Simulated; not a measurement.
For rhombohedral A7 Bi, r²SCAN+rVV10 (PAW) gives:

| Quantity | Result |
|---|---|
| equilibrium lattice constant a | 4.519 Å |
| lattice parameter c | 12.059 Å |

Q: What does B3LYP (VWN-RPA form) (plane waves, PAW) give for the same quantities?

A: 
- lattice constant a: 4.540 Å (rises by 0.5 %)
- lattice parameter c: 13.997 Å (rises by 16 %)

For comparison: lattice constant a 4.533 Å (measured, low temperature, zero-point motion not removed, hexagonal setting; as tabulated in Arnaud et al. (2016), arXiv:1602.08959); lattice parameter c 11.796 Å (measured, low temperature, zero-point motion not removed, hexagonal setting; as tabulated in Arnaud et al. (2016), arXiv:1602.08959).

Changes are worked out from the printed values.

Unless a cell is named, each level is at its own relaxed cell (r²SCAN+rVV10 35.54, B3LYP (VWN-RPA form) 41.64 Å³/atom).

Levels without +SOC leave out spin–orbit coupling, which shifts energies and cells of such heavy elements.

Caveats: the cell comes from a level without a dispersion term, which matters for the spacing of layers, chains or molecules (B3LYP (VWN-RPA form)). The program's density-functional and Hartree–Fock values are scalar-relativistic unless marked +SOC, with PAW data made under PBE.
